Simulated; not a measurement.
Property card for ZnTe

ZnTe:
```yaml
crystal:
  lattice:
    - [0.00000, 2.99732, 2.99732]
    - [2.99732, 0.00000, 2.99732]
    - [2.99732, 2.99732, 0.00000]
  atoms:
    - { symbol: Te, position: [0.75000, 0.75000, 0.75000] }
    - { symbol: Zn, position: [0.00000, 0.00000, 0.00000] }
```

Space group F-43m (No. 216), zinc blende; conventional cell a = 5.9946 Å, b = 5.9946 Å, c = 5.9946 Å, α = 90.00°, β = 90.00°, γ = 90.00°.

Method: LDA in a plane-wave PAW code. Geometry: relaxed at this level of theory. Other levels are named where they apply.

### Cell and energy

- Volume per atom: 26.93 Å³
- Density: 5.95 g/cm³
- Formation energy from the elements (no fitted shifts): -0.39 eV/atom

### Electronic structure

- Band gap: 1.27 eV (direct)
- Valence-band maximum: at Γ
- Conduction-band minimum: at Γ
- Electron effective mass: 0.083 mₑ (isotropic)
- Hole effective mass, band 1 of 3 at the edge: 0.41 along [100], 2.6 along [110], 0.94 along [111] (mₑ)
- Hole effective mass, band 2 of 3 at the edge: 0.41 along [100], 0.41 along [110], 0.94 along [111] (mₑ)
- Hole effective mass, band 3 of 3 at the edge: 0.083 along [100], 0.071 along [110], 0.068 along [111] (mₑ)

### Mechanics

- Bulk modulus (Birch–Murnaghan fit) = 55.4 GPa
- Pressure derivative B′ = 4.7
- Elastic constants (relaxed ions, GPa) = C11 = 78.1, C12 = 44.2, C44 = 35.2
- Mechanical stability = stable (all eigenvalues of C positive)
- Hill bulk and shear moduli = 55.5 and 26.2 GPa
- Young's modulus = 68.0 GPa
- Poisson's ratio = 0.30
- Debye temperature from the elastic constants = 233 K
- Piezoelectric stress constants (proper, relaxed ions, C/m²) = e14 = e25 = e36 = 0.07

### Phonons

- Highest zone-centre frequency (without LO–TO term): 189 cm⁻¹
- Zone-centre stability: no imaginary mode at Γ

Measured values beside these (the calculation is for a static lattice, so differences also hold thermal and zero-point effects unless the basis says static lattice):

```tsv
quantity	measured	LDA	basis and source
gap (eV)	2.43	1.27 (no spin–orbit coupling)	direct; static lattice; as given in Anna Miglio, Véronique Brousseau-Couture, Emile Godbout et al., npj Computational Materials (2020), arXiv:2011.12765
a (Å)	6.104	5.995	room temperature; as given in Martin Albrecht, Beate Paulus, Hermann Stoll, Physical review. B, Condensed matter (1997), arXiv:cond-mat/9706128
B₀ (GPa)	51.0	55.4	room temperature; as given in Determination of phase transition pressures of ZnTe under quasihydrostatic conditions, doi 10.1007/BF00998350 (1994)
K_Hill (GPa)	51.0	55.5	temperature not stated; as given in Cormac Toher, Corey Oses, Jose J. Plata et al., Physical Review Materials (2017), arXiv:1611.05714
G_Hill (GPa)	23.4	26.2	temperature not stated; as given in Cormac Toher, Corey Oses, Jose J. Plata et al., Physical Review Materials (2017), arXiv:1611.05714
C11 (GPa)	71.1	78.1	temperature not stated; as given in arXiv:1811.08464
C12 (GPa)	40.7	44.2	temperature not stated; as given in arXiv:1811.08464
C44 (GPa)	31.3	35.2	temperature not stated; as given in arXiv:1811.08464
ΔH_f (eV/atom)	-0.61	-0.39	room temperature; 298 K; as given in Yubo Zhang, Daniil A. Kitchaev, Julia Yang et al., npj Computational Materials (2018), doi:10.1038/s41524-018-0065-z
```

The cell was relaxed with LDA under the symmetry of its start. Signs of piezoelectric constants follow the polarity of the cell as given. The references are the lowest solids computed at this level, not always the standard phases. Spin–orbit coupling is left out wherever it is not named.

Potentials: the later of the program's two PAW sets.
